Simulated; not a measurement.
# NH₃ (triplet): the correlation ladder at distance H1–H2 along a hydrogen transfer = 0.970 Å, 6-31G, part 2 of 2

Gaussian basis; 6-31G, core rule «outside noble gas», up to 1 orbitals frozen. Earlier steps stand in the parts before.

## 14. CASSCF and MRCISD+Q, 8 electrons in 7 orbitals

The input, in.yaml:

```yaml
crystal:
  periodic: [false, false, false]
  atoms:
    - {symbol: H, position_ang: [-2.110784, 0.059434, 0.000000]}
    - {symbol: H, position_ang: [-1.140784, 0.059434, 0.000000]}
    - {symbol: N, position_ang: [0.200216, 0.059434, 0.000000]}
    - {symbol: H, position_ang: [0.469298, -0.944792, 0.000000]}
basis:
  gaussian: {orbitals: 6-31G}
magnetization: {spin_polarized: false, initial_magnetization: 2}
correlation: {method: fic_mrcisd_q, electrons: outside_noble_gas, active_space: {window: {electrons: 8, orbitals: 7}, shells: [{species: H, l: s, shell: 1}, {species: "N", l: s, shell: 2}, {species: "N", l: p, shell: 2}]}}
```

Started as:

```sh
dft run in.yaml --threads 1 --pin off --events-out ev --progress --plain --max-ram 2393MiB
```

Output (excerpt; [...] marks lines left out):

```text
Functional definition: HF
  name "HF"
  cite "Fock, Z. Phys. 61, 126 (1930) doi:10.1007/BF01340294"
  parent pbe
[...]
336 factors; integrals over basis functions are off by at most 6.2e-8 eV
[...]
mean field -1523.92309269 eV, -56.0031407041 hartree, gradient 7.4e-6 eV, S^2 2.000000; 0 other end points of the search recorded, 0 dependent functions left out
reference -1523.92309269 eV, -56.0031407041 hartree; 6, 4 occupied and 9, 11 virtual orbitals, 336 factors
state -1525.66423433 eV, -56.0671264792 hartree
contracted CI cycle   1: correlation 0.00000000 eV, 0.0000000000 hartree, residual 1.02e1 eV
contracted CI cycle   2: correlation -1.40480516 eV, -0.0516256373 hartree, residual 2.16e0 eV
contracted CI cycle   3: correlation -1.46945813 eV, -0.0540015901 hartree, residual 4.45e-1 eV
contracted CI cycle   4: correlation -1.47236559 eV, -0.0541084375 hartree, residual 1.07e-1 eV
contracted CI cycle   5: correlation -1.47252289 eV, -0.0541142182 hartree, residual 2.32e-2 eV
contracted CI cycle   6: correlation -1.47253099 eV, -0.0541145159 hartree, residual 4.92e-3 eV
contracted CI cycle   7: correlation -1.47253134 eV, -0.0541145285 hartree, residual 1.00e-3 eV
state -1525.66423433 eV, -56.0671264792 hartree; corrected -1527.17013328 eV, -56.1224672450 hartree
Total energy: -1527.17013328 eV, -56.1224672450 hartree
Checks for a lower state left out: starts, orbital_swaps
```

It took 1.5 s on 1 thread of Intel Xeon Platinum 8259CL at 2.50GHz, shared host.

From the report: 600 determinants; active occupations 1.99, 1.97, 1.96, 1.00, 1.00, 0.05, 0.03.

## 15. CASSCF and NEVPT2, 8 electrons in 7 orbitals

The input, in.yaml:

```yaml
crystal:
  periodic: [false, false, false]
  atoms:
    - {symbol: H, position_ang: [-2.110784, 0.059434, 0.000000]}
    - {symbol: H, position_ang: [-1.140784, 0.059434, 0.000000]}
    - {symbol: N, position_ang: [0.200216, 0.059434, 0.000000]}
    - {symbol: H, position_ang: [0.469298, -0.944792, 0.000000]}
basis:
  gaussian: {orbitals: 6-31G}
magnetization: {spin_polarized: false, initial_magnetization: 2}
correlation: {method: sc_nevpt2, electrons: outside_noble_gas, active_space: {window: {electrons: 8, orbitals: 7}, shells: [{species: H, l: s, shell: 1}, {species: "N", l: s, shell: 2}, {species: "N", l: p, shell: 2}]}}
```

The command is unchanged.

Output:

```text
Functional definition: HF
  name "HF"
  cite "Fock, Z. Phys. 61, 126 (1930) doi:10.1007/BF01340294"
  parent pbe
  exchange = exact_x
  correlation = 0
336 factors; integrals over basis functions are off by at most 6.2e-8 eV
mean field evaluation 1: about -1523.2715 eV, gradient 1.0e1 eV
mean field evaluation 2: about -1523.2711 eV, gradient 1.0e1 eV
mean field evaluation 4: about -1523.8162 eV, gradient 2.0e0 eV
mean field evaluation 8: about -1523.9221 eV, gradient 1.6e-1 eV
mean field -1523.92309269 eV, -56.0031407041 hartree, gradient 7.4e-6 eV, S^2 2.000000; 0 other end points of the search recorded, 0 dependent functions left out
reference -1523.92309269 eV, -56.0031407041 hartree; 6, 4 occupied and 9, 11 virtual orbitals, 336 factors
state -1525.66423433 eV, -56.0671264792 hartree
state -1525.66423433 eV, -56.0671264792 hartree; corrected -1526.85527794 eV, -56.1108965246 hartree
Total energy: -1526.85527794 eV, -56.1108965246 hartree
Checks for a lower state left out: starts, orbital_swaps
```

It took 1.3 s on 1 thread of Intel Xeon Platinum 8259CL at 2.50GHz, shared host.

From the report: 600 determinants; active occupations 1.99, 1.97, 1.96, 1.00, 1.00, 0.05, 0.03.

## 16. Full CI

in.yaml: that of step 15 with these lines changed.

```diff
@@ -10,2 +10,2 @@
 magnetization: {spin_polarized: false, initial_magnetization: 2}
-correlation: {method: sc_nevpt2, electrons: outside_noble_gas, active_space: {window: {electrons: 8, orbitals: 7}, shells: [{species: H, l: s, shell: 1}, {species: "N", l: s, shell: 2}, {species: "N", l: p, shell: 2}]}}
+correlation: {method: fci, electrons: outside_noble_gas}
```

Launched as before.

Output:

```text
Functional definition: HF
  name "HF"
  cite "Fock, Z. Phys. 61, 126 (1930) doi:10.1007/BF01340294"
  parent pbe
  exchange = exact_x
  correlation = 0
336 factors; integrals over basis functions are off by at most 6.2e-8 eV
mean field evaluation 1: about -1523.2715 eV, gradient 1.0e1 eV
mean field evaluation 2: about -1523.2711 eV, gradient 1.0e1 eV
mean field evaluation 4: about -1523.8162 eV, gradient 2.0e0 eV
mean field evaluation 8: about -1523.9221 eV, gradient 1.6e-1 eV
mean field -1523.92309269 eV, -56.0031407041 hartree, gradient 7.4e-6 eV, S^2 2.000000; 0 other end points of the search recorded, 0 dependent functions left out
mean field evaluation 16: about -1524.1221 eV, gradient 3.5e0 eV
1 core orbitals not correlated: weight in the atoms' cores, before any rotation towards them, 1.000 or more for the frozen orbitals, at most 0.000 for the correlated occupied ones
reference -1523.92309269 eV, -56.0031407041 hartree; 5, 3 occupied and 9, 11 virtual orbitals, 336 factors
state -1527.18477421 eV, -56.1230052891 hartree
Total energy: -1527.18477421 eV, -56.1230052891 hartree
```

Run time: 3.1 s. Hardware: 1 thread of Intel Xeon Platinum 8259CL at 2.50GHz, shared host.

From the report: 493,680 determinants, symmetry A''.

## 17. Natural occupations

Natural occupations of the FCI state about the gap (report; correlated orbitals 1 to 10): 1.982, 1.964, 1.950, 0.999, 0.994, 0.045, 0.032, 0.012, 0.008, 0.005. The count of effectively unpaired electrons, Σ n²(2 − n)², is 2.03; a single determinant of this spin has 2.

## 18. Misses and costs

The yardstick is full CI for this spin, exact in this basis with these frozen cores. Rows without a time come out of other runs: HF, MP2 and CCSD of CCSD(T), CCSDT of CCSDT(Q), CASSCF and MRCISD of the multireference runs.

Differences are taken before rounding.

| method | energy from the lowest RHF (kcal/mol) | from FCI (kcal/mol) | time |
| --- | --- | --- | --- |
| RHF | 0.00 | +75.22 |  |
| UHF | -8.38 | +66.83 |  |
| RMP2 | -57.81 | +17.40 |  |
| UMP2 | -59.91 | +15.30 |  |
| CISD | -70.66 | +4.56 | 0.39 s |
| RCCSD | -74.01 | +1.21 |  |
| UCCSD | -74.13 | +1.09 |  |
| RCCSD(T) | -74.89 | +0.32 | 0.42 s |
| UCCSD(T) | -74.91 | +0.30 | 0.51 s |
| BCCD(T) | -74.88 | +0.33 | 0.54 s |
| RCCSDT | -75.10 | +0.12 |  |
| UCCSDT | -75.12 | +0.10 |  |
| CISDTQ | -75.13 | +0.08 | 1.2 s |
| RCCSDT(Q) | -75.20 | +0.01 | 2.3 s |
| UCCSDT(Q) | -75.22 | -0.01 | 2 s |
| RCCSDTQ | -75.21 | 0.00 | 19 s |
| UCCSDTQ | -75.23 | -0.02 | 18 s |
| CASSCF pair | -19.42 | +55.80 |  |
| NEVPT2 pair | -64.95 | +10.27 | 0.27 s |
| MRCISD pair | -72.66 | +2.56 |  |
| MRCISD+Q pair | -74.79 | +0.42 | 0.54 s |
| CASSCF valence | -40.15 | +35.06 |  |
| NEVPT2 valence | -67.62 | +7.60 | 1.3 s |
| MRCISD valence | -74.11 | +1.11 |  |
| MRCISD+Q valence | -74.88 | +0.34 | 1.5 s |
| FCI | -75.22 | 0 | 3.1 s |

Among the levels timed on like hardware and quicker than the yardstick, those that no quicker one beats, quickest first: NEVPT2 pair (0.27 s, +10.27 kcal/mol); CISD (0.39 s, +4.56 kcal/mol); RCCSD(T) (0.42 s, +0.32 kcal/mol); UCCSD(T) (0.51 s, +0.30 kcal/mol); CISDTQ (1.2 s, +0.08 kcal/mol); UCCSDT(Q) (2 s, -0.01 kcal/mol).

## 19. Results

What follows sums up all 2 parts.

```
                         quantity                                                                                                                         value
         FCI below the RHF energy                                                                                                                    -3.2617 eV
                    RMP2 from FCI                                                                                                               +17.40 kcal/mol
                    UMP2 from FCI                                                                                                               +15.30 kcal/mol
                   RCCSD from FCI                                                                                                                +1.21 kcal/mol
                RCCSD(T) from FCI                                                                                                                +0.32 kcal/mol
                UCCSD(T) from FCI                                                                                                                +0.30 kcal/mol
               RCCSDT(Q) from FCI                                                                                                                +0.01 kcal/mol
               UCCSDT(Q) from FCI                                                                                                                -0.01 kcal/mol
             NEVPT2 pair from FCI                                                                                                               +10.27 kcal/mol
           MRCISD+Q pair from FCI                                                                                                                +0.42 kcal/mol
          NEVPT2 valence from FCI                                                                                                                +7.60 kcal/mol
levels within 1 kcal/mol (43 meV)  RCCSD(T), UCCSD(T), BCCD(T), RCCSDT, UCCSDT, CISDTQ, RCCSDT(Q), UCCSDT(Q), RCCSDTQ, UCCSDTQ, MRCISD+Q pair, MRCISD+Q valence
                    T1 diagnostic                                                                                                                         0.047
   effectively unpaired electrons                                                                                                                          2.03
```

**Reading.** RCCSD(T) misses by +0.32 kcal/mol, 0.4 % of the correlation energy. The occupations are near whole numbers, but T1 = 0.047 shows that the orbitals relax strongly. Of the multireference levels listed MRCISD+Q valence comes nearest in total energy (+0.34 kcal/mol), which doesn't show that its space is the better one. These misses are within one basis, not against nature; the frozen cores of restricted and unrestricted runs differ, which can shift their rows.

For cost: UCCSDT(Q) gets within 0.01 kcal/mol in 2 s, where FCI took 3.1 s; the quickest level in the cost chart, NEVPT2 pair, takes 0.27 s and misses by 10.27 kcal/mol.
